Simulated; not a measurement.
# BHO (singlet): inputs that go wrong at distance O2–H3 = 3.307 Å

2 inputs are run for BHO (singlet) as typed; the log has to tell whether the result can be used and what must change.

Computed with an electronic-structure code, Gaussian basis. Level: the settings change from run to run.

26 further runs of the same task are left out: 2 for a mislabelled method, 20 that didn't finish, 4 set aside as unsound or not needed.

## 1. The system

The geometry derives from a PBE0/def2-TZVP stationary point (not a proven minimum). One bond is set to the value named and the two fragments are kept rigid.

3 atoms, charge 0, spin multiplicity 1.

Atoms are counted from 1 here; the program's logs count them from 0.

Bond lengths: B1–O2 1.272 Å.

Coordinates:

```mol
BHO
  3D, bonds by distance, orders not assigned

  3  1  0  0  0  0  0  0  0  0999 V2000
    0.0000    0.0000   -1.9504 B   0  0
    0.0000    0.0000   -0.6783 O   0  0
    0.0000    0.0000    2.6287 H   0  0
  1  2  8  0
M  END
```

## 2. Input 1

Input file in.yaml:

```yaml
crystal:
  periodic: [false, false, false]
  atoms:
    - {symbol: B, position_ang: [0.000000, 0.000000, -1.950381]}
    - {symbol: O, position_ang: [0.000000, 0.000000, -0.678310]}
    - {symbol: H, position_ang: [0.000000, 0.000000, 2.628690]}
basis:
  gaussian: {orbitals: aug-cc-pVDZ}
magnetization: {spin_polarized: false, initial_magnetization: 1}
hamiltonian: {xc: hf}
scf: {lower_state_search: full}
output: {forces: true, orbitals: {seedname: orbitals}}
```

Launch:

```bash
> dft run in.yaml --threads 1 --pin off --events-out ev --progress --plain --max-ram 2393MiB
```

Log:

```text
Error: a molecule whose nuclei and cores have a total charge of 14 cannot have a net charge of 0 together with 1 unpaired electrons
```

Wall time 0.03 s (1 thread of Intel Xeon Platinum 8488C, shared host).

What is wrong: The run was refused. The number of unpaired electrons doesn't fit the electron count. Cure: make charge and initial_magnetization agree.

## 3. Input 2

Input file in.yaml:

```yaml
crystal:
  periodic: [false, false, false]
  atoms:
    - {symbol: B, position_ang: [0.000000, 0.000000, -1.032142]}
    - {symbol: O, position_ang: [0.000000, 0.000000, -0.358962]}
    - {symbol: H, position_ang: [0.000000, 0.000000, 1.391103]}
basis:
  gaussian: {orbitals: def2-SVPD}
magnetization: {spin_polarized: true, initial_magnetization: 0}
hamiltonian: {pseudopotentials: {relativity: none}}
correlation: {method: mp2, electrons: outside_noble_gas}
accuracy: high
scf: {lower_state_search: full}
```

Launched as before.

Log, shortened:

```text
Functional definition: HF
  name "HF"
  cite "Fock, Z. Phys. 61, 126 (1930) doi:10.1007/BF01340294"
  parent pbe
[...]
881 factors; integrals over basis functions are off by at most 3.5e-9 eV
[...]
mean field -2669.55201949 eV, -98.1042272288 hartree, gradient 2.0e-8 eV, S^2 1.001788; 7 other end points of the search recorded, 0 dependent functions left out
2 core orbitals not correlated: weight in the atoms' cores, before any rotation towards them, 0.998 or more for the frozen orbitals, at most 0.001 for the correlated occupied ones
reference -2669.55201949 eV, -98.1042272288 hartree; 5, 5 occupied and 44, 44 virtual orbitals, 881 factors
second order -5.38049166 eV of doubles, -0.00000000 eV of singles
Total energy: -2674.93251115 eV, -98.3019566504 hartree
```

Wall time 1.1 s (1 thread of Intel Xeon Platinum 8488C, shared host).

**Diagnosis.** The run converged, which proves nothing about the input. The coordinates are scaled by the bohr-ångström factor. The shortest distance is 0.67 Å, against 1.27 Å in the geometry of step 1. Its energy belongs to another geometry. Fix: restore the coordinates in ångström.

## 4. Summary

```csv
input,level,ended,cause,time
1,HF/aug-cc-pVDZ,refused,the number of unpaired electrons doesn't fit the electron count,0.03 s
2,MP2 on UHF/def2-SVPD,converged,the coordinates are scaled by the bohr-ångström factor,1.1 s
```

1 refused, 1 converged. The input that converges on a wrong geometry or spin is the dangerous one: no error points at it, so geometry and ⟨S²⟩ have to be checked.
